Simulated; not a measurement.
**P2 (triplet): correlated methods under varied settings at distance P1–P2 = 2.470 Å**

Aim: run P2 (triplet) at one geometry under a spread of methods and options, and see what each costs and gives.

Computed with an electronic-structure code, Gaussian basis. Level: the settings change from run to run.

33 further runs of the same task are left out: 10 for a known fault of the program, 23 that didn't finish.

### 1 The system

The geometry derives from a PBE0/def2-TZVP stationary point (not a proven minimum). One bond is set to the value named and the two fragments are kept rigid.

2 atoms, charge 0, spin multiplicity 3.

Atoms are counted from 1 here; the program's logs count them from 0.

No contacts short enough for the rule that draws bonds.

### 2 MRCISD+Q(relaxed)(6,4)/STO-3G

Input file in.yaml:

```yaml
crystal:
  periodic: [false, false, false]
  atoms:
    - {symbol: P, position_ang: [0.000000, 0.000000, 0.000000]}
    - {symbol: P, position_ang: [0.000000, 0.000000, 2.470000]}
basis:
  gaussian: {orbitals: STO-3G, point_charges: [{charge: -0.50, position_ang: [4.570, 0.039, -0.292]}]}
magnetization: {spin_polarized: false, initial_magnetization: 2}
correlation: {method: fic_mrcisd_q_relaxed, electrons: outside_noble_gas, active_space: {window: {electrons: 6, orbitals: 4}}}
```

Started as:

```bash
$ dft run in.yaml --threads 1 --pin off --events-out ev --progress --plain --max-ram 2393MiB
```

The log of the run, cut to the lines that bear on the results:

```text
Functional definition: HF
  name "HF"
  cite "Fock, Z. Phys. 61, 126 (1930) doi:10.1007/BF01340294"
  parent pbe
[...]
188 factors; integrals over basis functions are off by at most 5.8e-6 eV
[...]
mean field -18330.85310466 eV, -673.6464264977 hartree, gradient 2.5e-6 eV, S^2 2.000000; 12 other end points of the search recorded, 0 dependent functions left out
reference -18330.85310466 eV, -673.6464264977 hartree; 16, 14 occupied and 2, 4 virtual orbitals, 188 factors
state -18330.85310474 eV, -673.6464265007 hartree
contracted CI cycle   1: correlation 0.00000000 eV, 0.0000000000 hartree, residual 5.65e0 eV
contracted CI cycle   2: correlation -1.36955894 eV, -0.0503303627 hartree, residual 1.87e0 eV
contracted CI cycle   3: correlation -1.54599874 eV, -0.0568144057 hartree, residual 1.06e0 eV
contracted CI cycle   4: correlation -1.61777487 eV, -0.0594521300 hartree, residual 6.80e-1 eV
contracted CI cycle   5: correlation -1.67599521 eV, -0.0615916879 hartree, residual 7.54e-1 eV
contracted CI cycle   6: correlation -1.72822390 eV, -0.0635110567 hartree, residual 4.63e-1 eV
contracted CI cycle   7: correlation -1.74077334 eV, -0.0639722403 hartree, residual 2.15e-1 eV
contracted CI cycle   8: correlation -1.74429589 eV, -0.0641016917 hartree, residual 2.39e-1 eV
contracted CI cycle   9: correlation -1.74760170 eV, -0.0642231779 hartree, residual 1.98e-1 eV
contracted CI cycle  10: correlation -1.74977575 eV, -0.0643030729 hartree, residual 1.36e-1 eV
[...]
contracted CI cycle   6: correlation -4.14502144 eV, -0.1523267282 hartree, residual 2.72e-1 eV
contracted CI cycle   7: correlation -4.14909656 eV, -0.1524764863 hartree, residual 1.52e-1 eV
contracted CI cycle   8: correlation -4.14994995 eV, -0.1525078477 hartree, residual 8.55e-2 eV
contracted CI cycle   9: correlation -4.15027073 eV, -0.1525196362 hartree, residual 3.52e-2 eV
contracted CI cycle  10: correlation -4.15033669 eV, -0.1525220602 hartree, residual 1.31e-2 eV
contracted CI cycle  11: correlation -4.15034562 eV, -0.1525223883 hartree, residual 6.03e-3 eV
contracted CI cycle  12: correlation -4.15034750 eV, -0.1525224575 hartree, residual 2.64e-3 eV
contracted CI cycle  13: correlation -4.15034788 eV, -0.1525224713 hartree, residual 1.45e-3 eV
contracted CI cycle  14: correlation -4.15034795 eV, -0.1525224739 hartree, residual 8.15e-4 eV
contracted CI cycle  15: correlation -4.15034798 eV, -0.1525224750 hartree, residual 3.26e-4 eV
contracted CI cycle  16: correlation -4.15034798 eV, -0.1525224752 hartree, residual 1.48e-4 eV
contracted CI cycle  17: correlation -4.15034799 eV, -0.1525224753 hartree, residual 9.18e-5 eV
state -18329.83087057 eV, -673.6088600878 hartree; corrected -18337.46920811 eV, -673.8895638150 hartree
state -18329.83087057 eV, -673.6088600878 hartree; corrected -18337.46920811 eV, -673.8895638150 hartree
the orbitals are reached from a further start. From the first start the search ends at -18330.85310483 eV, -673.6464265039 hartree
WARN: the results are in doubt because another end's mean lies 1.022 eV lower, and its corrected mean 4.325 eV higher
Total energy: -18337.46920811 eV, -673.8895638150 hartree
In doubt: another end's mean lies 1.022 eV lower, and its corrected mean 4.325 eV higher
```

Wall time 1 s (1 thread of Arm Neoverse V1, shared host).

From the report: 16 determinants; active occupations 2.00, 2.00, 1.00, 1.00. Mind the lines of doubt at the end of the log.

### 3 MRCISD+Q(8,7)/6-31G

Input file in.yaml:

```yaml
crystal:
  periodic: [false, false, false]
  atoms:
    - {symbol: P, position_ang: [0.000000, 0.000000, 0.000000]}
    - {symbol: P, position_ang: [0.000000, 0.000000, 2.470000]}
basis:
  gaussian: {orbitals: 6-31G, fitting: {mean_field: def2-universal-jkfit}}
magnetization: {spin_polarized: false, initial_magnetization: 2}
correlation: {method: fic_mrcisd_q, electrons: outside_noble_gas, active_space: {window: {electrons: 8, orbitals: 7}, states: [{multiplicity: 3, weights: [1, 1, 1]}]}}
scf: {lower_state_search: off}
```

Same command.

The log of the run, cut to the lines that bear on the results:

```text
Functional definition: HF
  name "HF"
  cite "Fock, Z. Phys. 61, 126 (1930) doi:10.1007/BF01340294"
  parent pbe
[...]
256 factors; integrals over basis functions are off by at most 2.1e-3 eV
[...]
mean field -18538.01261118 eV, -681.2593979448 hartree, gradient 1.3e-6 eV, S^2 2.000000; 0 other end points of the search recorded, 0 dependent functions left out
reference -18538.01261118 eV, -681.2593979448 hartree; 16, 14 occupied and 10, 12 virtual orbitals, 256 factors
state -18541.92811544 eV, -681.4032900722 hartree
state -18540.70558290 eV, -681.3583628298 hartree
state -18540.70558290 eV, -681.3583628298 hartree
contracted CI cycle   1: correlation 0.00000000 eV, 0.0000000000 hartree, residual 6.49e0 eV
contracted CI cycle   2: correlation -1.07054963 eV, -0.0393419733 hartree, residual 1.16e0 eV
[...]
contracted CI cycle   1: correlation 0.00000000 eV, 0.0000000000 hartree, residual 6.61e0 eV
contracted CI cycle   2: correlation -1.12047171 eV, -0.0411765760 hartree, residual 1.24e0 eV
contracted CI cycle   3: correlation -1.16110275 eV, -0.0426697391 hartree, residual 3.11e-1 eV
contracted CI cycle   4: correlation -1.16351578 eV, -0.0427584162 hartree, residual 8.32e-2 eV
contracted CI cycle   5: correlation -1.16368341 eV, -0.0427645764 hartree, residual 2.11e-2 eV
contracted CI cycle   6: correlation -1.16369450 eV, -0.0427649839 hartree, residual 4.90e-3 eV
contracted CI cycle   7: correlation -1.16369506 eV, -0.0427650047 hartree, residual 1.26e-3 eV
state -18540.70558290 eV, -681.3583628298 hartree; corrected -18541.90813515 eV, -681.4025558101 hartree
state -18540.70558290 eV, -681.3583628298 hartree; corrected -18541.90813515 eV, -681.4025558101 hartree
Total energy: -18542.29582646 eV, -681.4168032027 hartree
Checks for a lower state left out: stability, starts, cluster_reference, orbital_swaps, neighbouring_geometries, increment
```

Run time: 1.5 s. Hardware: 1 thread of Arm Neoverse V1, shared host.

From the report: 156 determinants; active occupations (of the averaged states) 1.99, 1.90, 1.37, 1.37, 0.64, 0.64, 0.11.

### 4 FCI/STO-3G

Input file in.yaml:

```yaml
crystal:
  periodic: [false, false, false]
  atoms:
    - {symbol: P, position_ang: [0.000000, 0.000000, 0.000000]}
    - {symbol: P, position_ang: [0.000000, 0.000000, 2.470000]}
basis:
  gaussian: {orbitals: STO-3G}
magnetization: {spin_polarized: false, initial_magnetization: 2}
correlation: {method: fci, electrons: valence}
accuracy: high
scf: {lower_state_search: light}
```

Launched as before.

The log of the run, cut to the lines that bear on the results:

```text
Functional definition: HF
  name "HF"
  cite "Fock, Z. Phys. 61, 126 (1930) doi:10.1007/BF01340294"
  parent pbe
[...]
289 factors; integrals over basis functions are off by at most 9.3e-9 eV
[...]
mean field -18330.77857015 eV, -673.6436874049 hartree, gradient 4.2e-8 eV, S^2 2.000000; 8 other end points of the search recorded, 0 dependent functions left out
[...]
determinant -18329.80208374 eV, -673.6078021915 hartree, with singles and doubles -18333.96352464 eV, -673.7607323237 hartree
determinant -18328.96449171 eV, -673.5770212519 hartree, with singles and doubles -18332.50029779 eV, -673.7069597288 hartree
determinant -18329.80208374 eV, -673.6078021915 hartree, with singles and doubles -18334.91243956 eV, -673.7956043040 hartree
unrestricted determinant -18332.63534106 eV, -673.7119224774 hartree, S^2 3.1954
10 core orbitals not correlated: weight in the atoms' cores, before any rotation towards them, 1.000 or more for the frozen orbitals, at most 0.000 for the correlated occupied ones
reference -18329.80208374 eV, -673.6078021915 hartree; 6, 4 occupied and 2, 4 virtual orbitals, 289 factors
state -18334.79820972 eV, -673.7914064345 hartree
Total energy: -18334.79820972 eV, -673.7914064345 hartree
```

Wall time 0.64 s (1 thread of Arm Neoverse V1, shared host).

From the report: 396 determinants, symmetry B1u.

### 5 MRCISD+Q(6,5)/6-31G*

Input file in.yaml:

```yaml
crystal:
  periodic: [false, false, false]
  atoms:
    - {symbol: P, position_ang: [0.000000, 0.000000, 0.000000]}
    - {symbol: P, position_ang: [0.000000, 0.000000, 2.470000]}
basis:
  gaussian: {orbitals: "6-31G*"}
magnetization: {spin_polarized: false, initial_magnetization: 2}
correlation: {method: fic_mrcisd_q, electrons: outside_noble_gas, active_space: {window: {electrons: 6, orbitals: 5}}}
scf: {lower_state_search: off}
```

Same command.

The log of the run, cut to the lines that bear on the results:

```text
Functional definition: HF
  name "HF"
  cite "Fock, Z. Phys. 61, 126 (1930) doi:10.1007/BF01340294"
  parent pbe
[...]
330 factors; integrals over basis functions are off by at most 5.4e-4 eV
[...]
mean field -18538.63621893 eV, -681.2823151066 hartree, gradient 5.2e-7 eV, S^2 2.000000; 0 other end points of the search recorded, 0 dependent functions left out
reference -18538.63621893 eV, -681.2823151066 hartree; 16, 14 occupied and 22, 24 virtual orbitals, 330 factors
state -18541.37520189 eV, -681.3829708739 hartree
contracted CI cycle   1: correlation 0.00000000 eV, 0.0000000000 hartree, residual 1.50e1 eV
contracted CI cycle   2: correlation -4.45317328 eV, -0.1636510995 hartree, residual 2.39e0 eV
contracted CI cycle   3: correlation -4.61797971 eV, -0.1697076242 hartree, residual 8.30e-1 eV
contracted CI cycle   4: correlation -4.64274081 eV, -0.1706175777 hartree, residual 3.86e-1 eV
contracted CI cycle   5: correlation -4.64678972 eV, -0.1707663725 hartree, residual 1.31e-1 eV
contracted CI cycle   6: correlation -4.64717302 eV, -0.1707804583 hartree, residual 3.84e-2 eV
contracted CI cycle   7: correlation -4.64720765 eV, -0.1707817313 hartree, residual 1.17e-2 eV
contracted CI cycle   8: correlation -4.64721093 eV, -0.1707818516 hartree, residual 3.47e-3 eV
contracted CI cycle   9: correlation -4.64721122 eV, -0.1707818622 hartree, residual 1.09e-3 eV
state -18541.37520189 eV, -681.3829708739 hartree; corrected -18546.57151374 eV, -681.5739318123 hartree
Total energy: -18546.57151374 eV, -681.5739318123 hartree
Checks for a lower state left out: stability, starts, cluster_reference, orbital_swaps, neighbouring_geometries, increment
```

Run time: 0.88 s. Hardware: 1 thread of Arm Neoverse V1, shared host.

From the report: 12 determinants; active occupations 2.00, 1.29, 1.29, 0.72, 0.72.

[end of part 1 of 2]
